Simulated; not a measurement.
With LDA (plane waves, PAW), Zr2Cu in the MoSi2 or CaC2 type structure (I4/mmm) relaxes to a = 3.158 Å, c = 10.923 Å. Cu has 8 nearest neighbours from 2.79 Å (cubic). Its formation energy from the elements is -0.13 eV/atom, with no fitted shifts.

Electronic character: metallic (no gap).

The bulk modulus is 127 GPa.

Measured, for comparison: ΔH_f (eV/atom) -0.11 [room temperature; 298 K; as given in Amanda Wang, Ryan Kingsbury, Matthew McDermott et al., Scientific Reports (2021), doi:10.1038/s41598-021-94550-5] against -0.13. The calculation is for a static lattice.

The first step of the workflow began from a Materials Project structure, measured or hypothetical; the Crystallography Open Database files this formula in space group No. 139, but the cells were not matched. Its standing as an ambient phase is unchecked. The cell was relaxed with LDA under the symmetry of its start; its stability against distortions is not shown here. No spin polarisation was allowed. Axis ratios of metals converge slowly with the k-mesh, so a and c are less sure than the volume. The references are the lowest solids computed at this level, not always the standard phases. Spin–orbit coupling is left out wherever it is not named.

Potentials: the later of the program's two PAW sets.
